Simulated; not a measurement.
**NH₃ (triplet): correlated methods under varied settings at distance H1–H2 along a hydrogen transfer = 0.693 Å**

Aim: run NH₃ (triplet) at one geometry under a spread of methods and options, and see what each costs and gives.

Computed with an electronic-structure code, Gaussian basis. Level: the settings change from run to run.

7 further runs of the same task are left out: 7 that didn't finish.

## Step 1: The system

The geometry derives from fragments relaxed apart (PBE0/def2-TZVP) and kept rigid, so it is no stationary point. A hydrogen atom is moved between rigid fragments.

4 atoms, charge 0, spin multiplicity 3.

Atoms are counted from 1 here; the program's logs count them from 0.

Bond lengths: H1–H2 0.693 Å, N3–H4 1.040 Å.

As a file:

```
atom     x (Å)     y (Å)    z (Å)
  H1  -2.08028   0.05943  0.00000
  H2  -1.38728   0.05943  0.00000
  N3   0.21472   0.05943  0.00000
  H4   0.48380  -0.94479  0.00000
```

## Step 2: CASCI(6,4)/6-31G

in.yaml

```yaml
crystal:
  periodic: [false, false, false]
  atoms:
    - {symbol: H, position_ang: [-2.080284, 0.059434, 0.000000]}
    - {symbol: H, position_ang: [-1.387284, 0.059434, 0.000000]}
    - {symbol: N, position_ang: [0.214716, 0.059434, 0.000000]}
    - {symbol: H, position_ang: [0.483798, -0.944792, 0.000000]}
basis:
  gaussian: {orbitals: 6-31G}
magnetization: {spin_polarized: false, initial_magnetization: 2}
correlation: {active_space: {window: {electrons: 6, orbitals: 4}, fixed_orbitals: true}}
```

On the command line:

```bash
dft run in.yaml --threads 1 --pin off --events-out ev --progress --plain --max-ram 2393MiB
```

Log:

```text
Functional definition: HF
  name "HF"
  cite "Fock, Z. Phys. 61, 126 (1930) doi:10.1007/BF01340294"
  parent pbe
  exchange = exact_x
  correlation = 0
228 factors; integrals over basis functions are off by at most 1.2e-3 eV
mean field evaluation 1: about -1524.0508 eV, gradient 1.0e1 eV
mean field evaluation 2: about -1524.0493 eV, gradient 1.0e1 eV
mean field evaluation 4: about -1524.8901 eV, gradient 1.0e0 eV
mean field evaluation 8: about -1524.8933 eV, gradient 1.3e-3 eV
mean field -1524.89329012 eV, -56.0387948021 hartree, gradient 4.4e-6 eV, S^2 2.000000; 0 other end points of the search recorded, 0 dependent functions left out
reference -1524.89329012 eV, -56.0387948021 hartree; 6, 4 occupied and 9, 11 virtual orbitals, 228 factors
state -1524.89329012 eV, -56.0387948021 hartree
Total energy: -1524.89329012 eV, -56.0387948021 hartree
```

Wall time 0.09 s (1 thread of Arm Neoverse V1, shared host).

From the report: 6 determinants; active occupations 2.00, 2.00, 1.00, 1.00. With so small a space the active step adds no correlation: the energy is the mean field's.

## Step 3: MP2 on UHF/cc-pVDZ

in.yaml, as its differences from that of step 2:

```diff
@@ -8,4 +8,4 @@
 basis:
-  gaussian: {orbitals: 6-31G}
-magnetization: {spin_polarized: false, initial_magnetization: 2}
-correlation: {active_space: {window: {electrons: 6, orbitals: 4}, fixed_orbitals: true}}
+  gaussian: {orbitals: cc-pVDZ}
+magnetization: {spin_polarized: true, initial_magnetization: 2}
+correlation: {method: mp2, electrons: outside_noble_gas}
```

Launched as before.

Log:

```text
Functional definition: HF
  name "HF"
  cite "Fock, Z. Phys. 61, 126 (1930) doi:10.1007/BF01340294"
  parent pbe
  exchange = exact_x
  correlation = 0
265 factors; integrals over basis functions are off by at most 1.5e-3 eV
mean field evaluation 1: about -1524.9286 eV, gradient 9.3e0 eV
mean field evaluation 2: about -1524.9283 eV, gradient 9.3e0 eV
mean field evaluation 4: about -1525.6872 eV, gradient 9.2e-1 eV
mean field evaluation 8: about -1525.6977 eV, gradient 4.1e-4 eV
mean field -1525.69773404 eV, -56.0683575708 hartree, gradient 3.0e-6 eV, S^2 2.017371; 0 other end points of the search recorded, 0 dependent functions left out
1 core orbitals not correlated: weight in the atoms' cores, before any rotation towards them, 1.000 or more for the frozen orbitals, at most 0.000 for the correlated occupied ones
reference -1525.69773404 eV, -56.0683575708 hartree; 5, 3 occupied and 23, 25 virtual orbitals, 265 factors
second order -3.69659557 eV of doubles, -0.00000000 eV of singles
Total energy: -1529.39432961 eV, -56.2042049525 hartree
```

Wall time 0.12 s (1 thread of Arm Neoverse V1, shared host).

From the report: ⟨S²⟩ of the determinant 2.017 (pure triplet: 2.00).

## Step 4: HF/cc-pVDZ

in.yaml, as its differences from that of step 3:

```diff
@@ -9,3 +9,4 @@
   gaussian: {orbitals: cc-pVDZ}
-magnetization: {spin_polarized: true, initial_magnetization: 2}
-correlation: {method: mp2, electrons: outside_noble_gas}
+magnetization: {spin_polarized: false, initial_magnetization: 2}
+hamiltonian: {xc: hf}
+output: {forces: true, orbitals: {seedname: orbitals}}
```

Launched as before.

Log, shortened:

```text
Functional definition: HF
  name "HF"
  cite "Fock, Z. Phys. 61, 126 (1930) doi:10.1007/BF01340294"
  parent pbe
[...]
265 factors; integrals over basis functions are off by at most 1.5e-3 eV
[...]
mean field -1525.48491451 eV, -56.0605365976 hartree, gradient 8.8e-6 eV, S^2 2.000000; 0 other end points of the search recorded, 0 dependent functions left out
[...]
reference -1525.48491451 eV, -56.0605365976 hartree; 6, 4 occupied and 23, 25 virtual orbitals, 265 factors
Total energy: -1525.48491451 eV, -56.0605365976 hartree
Atom 0 at    -2.080284     0.059434     0.000000 Å, force    -3.275505    -0.179895     0.000000 eV/Å
Atom 1 at    -1.387284     0.059434     0.000000 Å, force     1.129570     0.194586     0.000000 eV/Å
Atom 2 at     0.214716     0.059434     0.000000 Å, force     2.350303    -0.401548     0.000000 eV/Å
Atom 3 at     0.483798    -0.944792     0.000000 Å, force    -0.204368     0.386858    -0.000000 eV/Å
Dipole moment:     0.146335    -0.320392    -0.000000 e Å
```

Wall time 0.12 s (1 thread of Arm Neoverse V1, shared host).

## Step 5: CISDT/6-31G

in.yaml, as its differences from that of step 4:

```diff
@@ -8,5 +8,7 @@
 basis:
-  gaussian: {orbitals: cc-pVDZ}
+  gaussian: {orbitals: 6-31G}
 magnetization: {spin_polarized: false, initial_magnetization: 2}
-hamiltonian: {xc: hf}
-output: {forces: true, orbitals: {seedname: orbitals}}
+correlation: {active_space: {ras: {orbitals: [4, 2, 9], electrons: 10, max_holes: 3, max_particles: 3}, fixed_orbitals: true}}
+accuracy: high
+scf: {lower_state_search: off}
+output: {forces: true}
```

The command is unchanged.

Log, shortened:

```text
Functional definition: HF
  name "HF"
  cite "Fock, Z. Phys. 61, 126 (1930) doi:10.1007/BF01340294"
  parent pbe
[...]
342 factors; integrals over basis functions are off by at most 5.7e-9 eV
[...]
mean field -1524.89325745 eV, -56.0387936015 hartree, gradient 3.8e-8 eV, S^2 2.000000; 0 other end points of the search recorded, 0 dependent functions left out
reference -1524.89325745 eV, -56.0387936015 hartree; 6, 4 occupied and 9, 11 virtual orbitals, 342 factors
state -1527.60559564 eV, -56.1384701917 hartree
[...]
Total energy: -1527.60559564 eV, -56.1384701917 hartree
Atom 0 at    -2.080284     0.059434     0.000000 Å, force    -3.117567    -0.164330    -0.000000 eV/Å
Atom 1 at    -1.387284     0.059434     0.000000 Å, force     1.260032     0.175874     0.000000 eV/Å
Atom 2 at     0.214716     0.059434     0.000000 Å, force     1.756785     0.718948    -0.000000 eV/Å
Atom 3 at     0.483798    -0.944792     0.000000 Å, force     0.100750    -0.730492     0.000000 eV/Å
Dipole moment:     0.108469    -0.366898    -0.000000 e Å
Checks for a lower state left out: starts, cluster_reference, orbital_swaps, neighbouring_geometries, increment
```

Run time: 1.2 s. Hardware: 1 thread of Arm Neoverse V1, shared host.

From the report: 76,796 determinants.

## Step 6: FCI/6-31G

in.yaml, as its differences from that of step 5:

```diff
@@ -10,5 +10,3 @@
 magnetization: {spin_polarized: false, initial_magnetization: 2}
-correlation: {active_space: {ras: {orbitals: [4, 2, 9], electrons: 10, max_holes: 3, max_particles: 3}, fixed_orbitals: true}}
+correlation: {method: fci, electrons: outside_noble_gas}
 accuracy: high
-scf: {lower_state_search: off}
-output: {forces: true}
```

The command is unchanged.

Log:

```text
Functional definition: HF
  name "HF"
  cite "Fock, Z. Phys. 61, 126 (1930) doi:10.1007/BF01340294"
  parent pbe
  exchange = exact_x
  correlation = 0
342 factors; integrals over basis functions are off by at most 5.7e-9 eV
mean field evaluation 1: about -1524.0508 eV, gradient 1.0e1 eV
mean field evaluation 2: about -1524.0493 eV, gradient 1.0e1 eV
mean field evaluation 4: about -1524.8901 eV, gradient 1.0e0 eV
mean field evaluation 8: about -1524.8933 eV, gradient 1.3e-3 eV
mean field -1524.89325745 eV, -56.0387936015 hartree, gradient 3.8e-8 eV, S^2 2.000000; 0 other end points of the search recorded, 0 dependent functions left out
mean field evaluation 16: about -1524.9466 eV, gradient 2.6e0 eV
1 core orbitals not correlated: weight in the atoms' cores, before any rotation towards them, 1.000 or more for the frozen orbitals, at most 0.000 for the correlated occupied ones
reference -1524.89325745 eV, -56.0387936015 hartree; 5, 3 occupied and 9, 11 virtual orbitals, 342 factors
state -1527.64753824 eV, -56.1400115536 hartree
Total energy: -1527.64753824 eV, -56.1400115536 hartree
```

Wall time 1.9 s (1 thread of Arm Neoverse V1, shared host).

From the report: 493,680 determinants, symmetry A''.

## Step 7: CCSDT on ROHF/def2-mTZVP

in.yaml, as its differences from that of step 6:

```diff
@@ -8,5 +8,5 @@
 basis:
-  gaussian: {orbitals: 6-31G}
+  gaussian: {orbitals: def2-mTZVP}
 magnetization: {spin_polarized: false, initial_magnetization: 2}
-correlation: {method: fci, electrons: outside_noble_gas}
-accuracy: high
+correlation: {method: ccsdt, electrons: all, diis_vectors: 1}
+scf: {lower_state_search: off}
```

The command is unchanged.

Log, shortened:

```text
Functional definition: HF
  name "HF"
  cite "Fock, Z. Phys. 61, 126 (1930) doi:10.1007/BF01340294"
  parent pbe
[...]
432 factors; integrals over basis functions are off by at most 2.0e-7 eV
[...]
mean field -1525.79695675 eV, -56.0720039382 hartree, gradient 2.3e-6 eV, S^2 2.000000; 0 other end points of the search recorded, 0 dependent functions left out
reference -1525.79695675 eV, -56.0720039382 hartree; 6, 4 occupied and 22, 24 virtual orbitals, 432 factors
second order -4.03419170 eV of doubles, -0.13405970 eV of singles
cycle   1  -4.68406522 eV  change   -5.1e-1 eV  update   5.1e-2
[...]
cycle  29  -4.97135647 eV  change   -1.7e-7 eV  update   9.9e-7
Total energy: -1530.76831322 eV, -56.2546979188 hartree
Checks for a lower state left out: stability, starts, cluster_reference, orbital_swaps, neighbouring_geometries, increment
```

It took 4.5 s on 1 thread of Arm Neoverse V1, shared host.

From the report: correlation -4.9714 eV; T1 0.020; largest double amplitude 0.04.

## Step 8: CCSDT/cc-pVDZ

in.yaml, as its differences from that of step 7:

```diff
@@ -8,5 +8,7 @@
 basis:
-  gaussian: {orbitals: def2-mTZVP}
+  gaussian: {orbitals: cc-pVDZ}
 magnetization: {spin_polarized: false, initial_magnetization: 2}
-correlation: {method: ccsdt, electrons: all, diis_vectors: 1}
-scf: {lower_state_search: off}
+hamiltonian: {xc: {name: r2SCAN}}
+correlation: {method: ccsdt, electrons: outside_noble_gas}
+scf: {lower_state_search: full}
+output: {forces: true}
```

Launched as before.

Log, shortened:

```text
Functional definition: r2SCAN
  name "r2SCAN"
  cite "Furness, Kaplan, Ning, Perdew & Sun, J. Phys. Chem. Lett. 11, 8208 (2020) doi:10.1021/acs.jpclett.0c02405"
  cite "Furness, Kaplan, Ning, Perdew & Sun, J. Phys. Chem. Lett. 11, 9248 (2020) doi:10.1021/acs.jpclett.0c03077"
  parent r2scan
[...]
487 factors; integrals over basis functions are off by at most 2.5e-7 eV
[...]
mean field -1533.15242731 eV, -56.3423124958 hartree, gradient 5.2e-6 eV, S^2 2.000000; 5 other end points of the search recorded, 0 dependent functions left out
1 core orbitals not correlated: weight in the atoms' cores, before any rotation towards them, 1.000 or more for the frozen orbitals, at most 0.000 for the correlated occupied ones
reference -1525.25703530 eV, -56.0521621910 hartree; 5, 3 occupied and 23, 25 virtual orbitals, 487 factors
second order -3.93755524 eV of doubles, -0.27380022 eV of singles
cycle   1  -4.67887731 eV  change   -4.6e-1 eV  update   4.6e-2
[...]
cycle  16  -4.93586090 eV  change    2.4e-7 eV  update   3.1e-7
[...]
Total energy: -1530.19289620 eV, -56.2335517332 hartree
Atom 0 at    -2.080284     0.059434     0.000000 Å, force    -3.878272    -0.177932     0.000000 eV/Å
Atom 1 at    -1.387284     0.059434     0.000000 Å, force     2.306373     0.163127    -0.000000 eV/Å
Atom 2 at     0.214716     0.059434     0.000000 Å, force     1.543858     0.665851     0.000000 eV/Å
Atom 3 at     0.483798    -0.944792     0.000000 Å, force     0.028042    -0.651046     0.000000 eV/Å
Dipole moment:     0.122777    -0.295015     0.000000 e Å
```

Wall time 18 s (1 thread of Arm Neoverse V1, shared host); peak memory 0.27 GiB.

From the report: correlation -4.9359 eV; T1 0.025; largest double amplitude 0.03. The orbitals are Kohn-Sham ones, so correlation energy and T1 don't compare with those on Hartree-Fock orbitals.

## Step 9: All runs side by side

Where basis and cores are those of an earlier FCI/6-31G run (-1527.6475 eV), and the state is the same kind, the miss against it is given.

```
                             level         correlated  functions  energy (eV)  from FCI (meV)    time
                  CASCI(6,4)/6-31G                            15   -1524.8933          2754.2  0.09 s
                MP2 on UHF/cc-pVDZ  outside noble gas         29   -1529.3943                  0.12 s
                        HF/cc-pVDZ                            29   -1525.4849                  0.12 s
                       CISDT/6-31G                all         15   -1527.6056                   1.2 s
                         FCI/6-31G  outside noble gas         15   -1527.6475             0.0   1.9 s
          CCSDT on ROHF/def2-mTZVP                all         28   -1530.7683                   4.5 s
CCSDT/cc-pVDZ (on r2SCAN orbitals)  outside noble gas         29   -1530.1929                    18 s
```

## Step 10: Summary of results

| quantity | value |
| --- | --- |
| runs | 7 |
| quickest | CASCI(6,4)/6-31G, 0.09 s |
| slowest | CCSDT/cc-pVDZ (on r2SCAN orbitals), 18 s |

What this shows: Total energies in different bases, with other cores or another treatment of relativity can't be set against each other. CCSDT/cc-pVDZ (on r2SCAN orbitals) took 206 times as long as CASCI(6,4)/6-31G; the jobs differ in more than the method. Hartree-Fock, CASSCF and CASCI lack dynamic correlation by design.
